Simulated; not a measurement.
# CH3F+ (doublet): one geometry, many settings

What do other methods and options give for CH3F+ (doublet) at this geometry, and how long do they take?

The runs use an electronic-structure code, Gaussian basis; the settings change from run to run.

15 further runs of the same task are left out: 3 for a known fault of the program, 4 that didn't finish, 8 set aside as unsound or not needed.

## (1) What is computed

The geometry is a PBE0/def2-TZVP stationary point (not a proven minimum) of the parent state, kept for this charge and spin.

5 atoms, charge 1, spin multiplicity 2.

Atoms are counted from 1 here; the program's logs count them from 0.

Bond lengths: C1–F2 1.376 Å, C1–H3 1.092 Å, C1–H4 1.092 Å, C1–H5 1.092 Å. Angles: F2–C1–H3 109.1°, F2–C1–H4 109.1°, F2–C1–H5 109.1°, H3–C1–H4 109.9°, H3–C1–H5 109.9°, H4–C1–H5 109.9°.

## (2) HF/cc-pVDZ

in.yaml reads:

```yaml
crystal:
  periodic: [false, false, false]
  atoms:
    - {symbol: C, position_ang: [-0.736572, -0.007618, 0.003592]}
    - {symbol: F, position_ang: [0.639728, 0.006617, -0.003120]}
    - {symbol: H, position_ang: [-1.104340, 1.020951, 0.007133]}
    - {symbol: H, position_ang: [-1.083963, -0.528956, 0.898437]}
    - {symbol: H, position_ang: [-1.092714, -0.525930, -0.889569]}
basis:
  gaussian: {orbitals: cc-pVDZ}
total_charge: 1
magnetization: {spin_polarized: false, initial_magnetization: 1}
hamiltonian: {xc: hf}
output: {orbitals: {seedname: orbitals}}
```

Command:

```sh
$ dft run in.yaml --threads 1 --pin off --events-out ev --progress --plain --max-ram 2393MiB
```

Log:

```text
Functional definition: HF
  name "HF"
  cite "Fock, Z. Phys. 61, 126 (1930) doi:10.1007/BF01340294"
  parent pbe
  exchange = exact_x
  correlation = 0
386 factors; integrals over basis functions are off by at most 1.2e-3 eV
mean field evaluation 1: about -3766.1505 eV, gradient 4.6e1 eV
mean field evaluation 2: about -3766.2436 eV, gradient 4.6e1 eV
mean field evaluation 4: about -3770.4387 eV, gradient 3.2e0 eV
mean field evaluation 8: about -3769.9941 eV, gradient 1.3e1 eV
mean field evaluation 16: about -3771.1437 eV, gradient 9.3e-2 eV
mean field evaluation 32: about -3771.1438 eV, gradient 1.7e-2 eV
mean field evaluation 64: about -3771.1438 eV, gradient 2.0e-6 eV
mean field evaluation 96: about -3771.1438 eV, gradient 8.1e-2 eV
mean field evaluation 128: about -3771.1438 eV, gradient 7.0e-4 eV
mean field evaluation 160: about -3771.1438 eV, gradient 4.1e-5 eV
mean field evaluation 192: about -3771.1438 eV, gradient 1.7e-2 eV
mean field evaluation 224: about -3771.1438 eV, gradient 1.3e-2 eV
mean field evaluation 256: about -3767.9207 eV, gradient 9.1e-1 eV
mean field -3771.14384822 eV, -138.5869802490 hartree, gradient 3.1e-6 eV, S^2 0.750000; 5 other end points of the search recorded, 0 dependent functions left out
reference -3771.14384822 eV, -138.5869802490 hartree; 9, 8 occupied and 34, 35 virtual orbitals, 386 factors
Total energy: -3771.14384822 eV, -138.5869802490 hartree
```

It took 0.96 s on 1 thread of Arm Neoverse V2, shared host.

## (3) MP2 on UHF/cc-pVDZ

Changes to in.yaml since step 2:

```diff
@@ -11,4 +11,3 @@
 total_charge: 1
-magnetization: {spin_polarized: false, initial_magnetization: 1}
-hamiltonian: {xc: hf}
-output: {orbitals: {seedname: orbitals}}
+magnetization: {spin_polarized: true, initial_magnetization: 1}
+correlation: {method: mp2, electrons: outside_noble_gas}
```

Same command.

Log:

```text
Functional definition: HF
  name "HF"
  cite "Fock, Z. Phys. 61, 126 (1930) doi:10.1007/BF01340294"
  parent pbe
  exchange = exact_x
  correlation = 0
386 factors; integrals over basis functions are off by at most 1.2e-3 eV
mean field evaluation 1: about -3766.3804 eV, gradient 3.3e1 eV
mean field evaluation 2: about -3766.4748 eV, gradient 3.3e1 eV
mean field evaluation 4: about -3770.5282 eV, gradient 2.9e0 eV
mean field evaluation 8: about -3770.6992 eV, gradient 2.0e0 eV
mean field evaluation 16: about -3771.3146 eV, gradient 9.1e-3 eV
mean field evaluation 32: about -3771.3146 eV, gradient 1.2e-3 eV
mean field evaluation 64: about -3771.3146 eV, gradient 2.5e-6 eV
mean field evaluation 96: about -3771.3141 eV, gradient 1.2e-1 eV
mean field evaluation 128: about -3771.3146 eV, gradient 1.4e-2 eV
mean field evaluation 160: about -3770.5675 eV, gradient 2.2e0 eV
mean field -3771.31468788 eV, -138.5932584907 hartree, gradient 7.5e-10 eV, S^2 0.760174; 10 other end points of the search recorded, 0 dependent functions left out
2 core orbitals not correlated: weight in the atoms' cores, before any rotation towards them, 1.000 or more for the frozen orbitals, at most 0.000 for the correlated occupied ones
reference -3771.31468788 eV, -138.5932584907 hartree; 7, 6 occupied and 34, 35 virtual orbitals, 386 factors
second order -7.89941465 eV of doubles, -0.00000000 eV of singles
Total energy: -3779.21410253 eV, -138.8835566247 hartree
```

Wall time 1.2 s (1 thread of Arm Neoverse V2, shared host).

From the report: ⟨S²⟩ of the determinant 0.760 (pure doublet: 0.75).

## (4) HF/6-31G*

Changes to in.yaml since step 3:

```diff
@@ -9,5 +9,6 @@
 basis:
-  gaussian: {orbitals: cc-pVDZ}
+  gaussian: {orbitals: "6-31G*"}
 total_charge: 1
 magnetization: {spin_polarized: true, initial_magnetization: 1}
-correlation: {method: mp2, electrons: outside_noble_gas}
+hamiltonian: {xc: hf}
+output: {orbitals: {seedname: orbitals}}
```

The command is unchanged.

Log:

```text
Functional definition: HF
  name "HF"
  cite "Fock, Z. Phys. 61, 126 (1930) doi:10.1007/BF01340294"
  parent pbe
  exchange = exact_x
  correlation = 0
367 factors; integrals over basis functions are off by at most 8.0e-4 eV
mean field evaluation 1: about -3765.9867 eV, gradient 3.4e1 eV
mean field evaluation 2: about -3765.9887 eV, gradient 3.4e1 eV
mean field evaluation 4: about -3770.2290 eV, gradient 2.9e0 eV
mean field evaluation 8: about -3770.4266 eV, gradient 2.1e0 eV
mean field evaluation 16: about -3771.0472 eV, gradient 1.3e-2 eV
mean field evaluation 32: about -3771.0473 eV, gradient 8.3e-4 eV
mean field evaluation 64: about -3771.0473 eV, gradient 1.1e-2 eV
mean field evaluation 96: about -3771.0472 eV, gradient 7.5e-5 eV
mean field evaluation 128: about -3770.4505 eV, gradient 2.1e0 eV
mean field evaluation 160: about -3771.0473 eV, gradient 1.1e-2 eV
mean field evaluation 192: about -3770.4409 eV, gradient 2.1e0 eV
mean field -3771.04731235 eV, -138.5834326213 hartree, gradient 3.0e-6 eV, S^2 0.759799; 4 other end points of the search recorded, 0 dependent functions left out
reference -3771.04731235 eV, -138.5834326213 hartree; 9, 8 occupied and 27, 28 virtual orbitals, 367 factors
Total energy: -3771.04731235 eV, -138.5834326213 hartree
```

Wall time 0.54 s (1 thread of Arm Neoverse V2, shared host).

From the report: ⟨S²⟩ of the determinant 0.760 (pure doublet: 0.75).

## (5) NEVPT2(1,2)/cc-pVDZ

Changes to in.yaml since step 4:

```diff
@@ -9,6 +9,7 @@
 basis:
-  gaussian: {orbitals: "6-31G*"}
+  gaussian: {orbitals: cc-pVDZ}
 total_charge: 1
-magnetization: {spin_polarized: true, initial_magnetization: 1}
-hamiltonian: {xc: hf}
-output: {orbitals: {seedname: orbitals}}
+magnetization: {spin_polarized: false, initial_magnetization: 1}
+correlation: {method: sc_nevpt2, electrons: outside_noble_gas, active_space: {window: {electrons: 1, orbitals: 2}}}
+accuracy: high
+scf: {lower_state_search: off}
```

The command is unchanged.

Log:

```text
Functional definition: HF
  name "HF"
  cite "Fock, Z. Phys. 61, 126 (1930) doi:10.1007/BF01340294"
  parent pbe
  exchange = exact_x
  correlation = 0
these checks for a lower state are left out or cut short: stability, starts, cluster_reference, orbital_swaps, neighbouring_geometries, increment
945 factors; integrals over basis functions are off by at most 3.0e-9 eV
mean field evaluation 1: about -3766.1495 eV, gradient 4.6e1 eV
mean field evaluation 2: about -3766.2368 eV, gradient 4.6e1 eV
mean field evaluation 4: about -3770.4396 eV, gradient 3.2e0 eV
mean field evaluation 8: about -3769.9992 eV, gradient 1.3e1 eV
mean field evaluation 16: about -3771.1437 eV, gradient 9.5e-2 eV
mean field -3771.14384828 eV, -138.5869802510 hartree, gradient 1.6e-8 eV, S^2 0.750000; 0 other end points of the search recorded, 0 dependent functions left out
reference -3771.14384828 eV, -138.5869802510 hartree; 9, 8 occupied and 34, 35 virtual orbitals, 945 factors
state -3771.14390899 eV, -138.5869824824 hartree
state -3771.14390899 eV, -138.5869824824 hartree; corrected -3779.17193642 eV, -138.8820070489 hartree
WARN: 1 active orbitals are nearly empty or full. The corrections depend on them more than the energy does, and are more stable in an active space without them
Total energy: -3779.17193642 eV, -138.8820070489 hartree
Checks for a lower state left out: stability, starts, cluster_reference, orbital_swaps, neighbouring_geometries, increment
```

Run time: 1.1 s. Hardware: 1 thread of Arm Neoverse V2, shared host.

From the report: 2 determinants; active occupations 1.00, 0.00. 

## (6) MP2 on ROHF/def2-mTZVP

Changes to in.yaml since step 5:

```diff
@@ -9,7 +9,6 @@
 basis:
-  gaussian: {orbitals: cc-pVDZ}
+  gaussian: {orbitals: def2-mTZVP}
 total_charge: 1
 magnetization: {spin_polarized: false, initial_magnetization: 1}
-correlation: {method: sc_nevpt2, electrons: outside_noble_gas, active_space: {window: {electrons: 1, orbitals: 2}}}
-accuracy: high
-scf: {lower_state_search: off}
+correlation: {method: mp2, electrons: valence}
+output: {forces: true}
```

The command is unchanged.

Log:

```text
Functional definition: HF
  name "HF"
  cite "Fock, Z. Phys. 61, 126 (1930) doi:10.1007/BF01340294"
  parent pbe
  exchange = exact_x
  correlation = 0
434 factors; integrals over basis functions are off by at most 1.1e-3 eV
mean field evaluation 1: about -3767.0221 eV, gradient 5.0e1 eV
mean field evaluation 2: about -3767.0237 eV, gradient 5.0e1 eV
mean field evaluation 4: about -3771.5568 eV, gradient 3.8e0 eV
mean field evaluation 8: about -3771.2500 eV, gradient 1.1e1 eV
mean field evaluation 16: about -3772.3188 eV, gradient 8.9e-2 eV
mean field evaluation 32: about -3772.3190 eV, gradient 3.6e-3 eV
mean field evaluation 64: about -3772.3138 eV, gradient 8.8e-1 eV
mean field evaluation 96: about -3772.3189 eV, gradient 9.6e-2 eV
mean field evaluation 128: about -3772.3183 eV, gradient 5.0e-1 eV
mean field evaluation 160: about -3772.3190 eV, gradient 2.9e-6 eV
mean field -3772.31900651 eV, -138.6301665197 hartree, gradient 9.5e-11 eV, S^2 0.750000; 11 other end points of the search recorded, 0 dependent functions left out
mean field evaluation 192: about -3771.9921 eV, gradient 2.1e0 eV
mean field evaluation 224: about -3772.4833 eV, gradient 8.6e-3 eV
mean field evaluation 256: about -3772.4820 eV, gradient 3.4e-1 eV
mean field evaluation 288: about -3771.7207 eV, gradient 3.6e0 eV
2 core orbitals not correlated: weight in the atoms' cores, before any rotation towards them, 1.000 or more for the frozen orbitals, at most 0.000 for the correlated occupied ones
reference -3772.31900651 eV, -138.6301665197 hartree; 7, 6 occupied and 38, 39 virtual orbitals, 434 factors
second order -7.70245102 eV of doubles, -0.10819140 eV of singles
the calculation of the forces begins
WARN: the results are in doubt because the forces break the atoms' symmetry
Total energy: -3780.12964893 eV, -138.9172023344 hartree
Atom 0 at    -0.736572    -0.007618     0.003592 Å, force     0.771452     1.523789     2.633239 eV/Å
Atom 1 at     0.639728     0.006617    -0.003120 Å, force    -1.609364    -0.275032    -0.442004 eV/Å
Atom 2 at    -1.104340     1.020951     0.007133 Å, force     0.332681     0.244323    -0.792266 eV/Å
Atom 3 at    -1.083963    -0.528956     0.898437 Å, force     0.346124    -0.800771    -0.191274 eV/Å
Atom 4 at    -1.092714    -0.525930    -0.889569 Å, force     0.159108    -0.692309    -1.207695 eV/Å
Dipole moment:    -0.475623    -0.038899    -0.056802 e Å
In doubt: the forces break the atoms' symmetry
```

It took 2.3 s on 1 thread of Arm Neoverse V2, shared host.

Mind the lines of doubt at the end of the log.

## (7) NEVPT2(11,7)/def2-SVP

Changes to in.yaml since step 6:

```diff
@@ -9,6 +9,7 @@
 basis:
-  gaussian: {orbitals: def2-mTZVP}
+  gaussian: {orbitals: def2-SVP}
 total_charge: 1
 magnetization: {spin_polarized: false, initial_magnetization: 1}
-correlation: {method: mp2, electrons: valence}
+correlation: {method: sc_nevpt2, electrons: valence, active_space: {window: {electrons: 11, orbitals: 7}, states: [{multiplicity: 2, weights: [0.5, 1]}, {multiplicity: 4, weights: [1]}]}}
+scf: {lower_state_search: off}
 output: {forces: true}
```

Same command.

Log:

```text
Functional definition: HF
  name "HF"
  cite "Fock, Z. Phys. 61, 126 (1930) doi:10.1007/BF01340294"
  parent pbe
  exchange = exact_x
  correlation = 0
these checks for a lower state are left out or cut short: stability, starts, cluster_reference, orbital_swaps, neighbouring_geometries, increment
801 factors; integrals over basis functions are off by at most 2.3e-7 eV
mean field evaluation 1: about -3762.9196 eV, gradient 4.6e1 eV
mean field evaluation 2: about -3762.9846 eV, gradient 4.5e1 eV
mean field evaluation 4: about -3767.1782 eV, gradient 3.2e0 eV
mean field evaluation 8: about -3766.7504 eV, gradient 1.2e1 eV
mean field evaluation 16: about -3767.8638 eV, gradient 9.3e-2 eV
mean field -3767.86392912 eV, -138.4664454452 hartree, gradient 2.3e-6 eV, S^2 0.750000; 0 other end points of the search recorded, 0 dependent functions left out
reference -3767.86392912 eV, -138.4664454452 hartree; 9, 8 occupied and 34, 35 virtual orbitals, 801 factors
state -3768.53092250 eV, -138.4909570000 hartree
state -3768.53092153 eV, -138.4909569643 hartree
state -3768.53092250 eV, -138.4909570000 hartree; corrected -3775.74918860 eV, -138.7562233863 hartree
state -3768.53092153 eV, -138.4909569643 hartree; corrected -3775.74918763 eV, -138.7562233505 hartree
state -3758.05694234 eV, -138.1060453286 hartree
state -3758.05694234 eV, -138.1060453286 hartree; corrected -3765.45885615 eV, -138.3780606440 hartree
an earlier search ended where averaged states of different weights were degenerate, so these states were given the mean of their weights and the orbitals were optimised with it
the calculation of the forces begins
WARN: the results are in doubt because close orbitals or states may skew the forces
Total energy: -3771.63305533 eV, -138.6049582786 hartree
Atom 0 at    -0.736572    -0.007618     0.003592 Å, force    -2.777970    -0.022413     0.013558 eV/Å
Atom 1 at     0.639728     0.006617    -0.003120 Å, force     4.055359     0.041908    -0.019777 eV/Å
Atom 2 at    -1.104340     1.020951     0.007133 Å, force    -0.439540     1.460489     0.004623 eV/Å
Atom 3 at    -1.083963    -0.528956     0.898437 Å, force    -0.412686    -0.742149     1.275344 eV/Å
Atom 4 at    -1.092714    -0.525930    -0.889569 Å, force    -0.425162    -0.737835    -1.273748 eV/Å
Dipole moment:    -0.600638    -0.006090     0.002929 e Å
In doubt: close orbitals or states may skew the forces
Checks for a lower state left out: stability, starts, cluster_reference, orbital_swaps, neighbouring_geometries, increment
```

Run time: 2 s. Hardware: 1 thread of Arm Neoverse V2, shared host.

From the report: 72 determinants; active occupations (of the averaged states) 2.00, 1.98, 1.94, 1.94, 1.36, 1.36, 0.42. The program marks this result as in doubt; its last lines say why.

(Continued in part 2 of 2.)
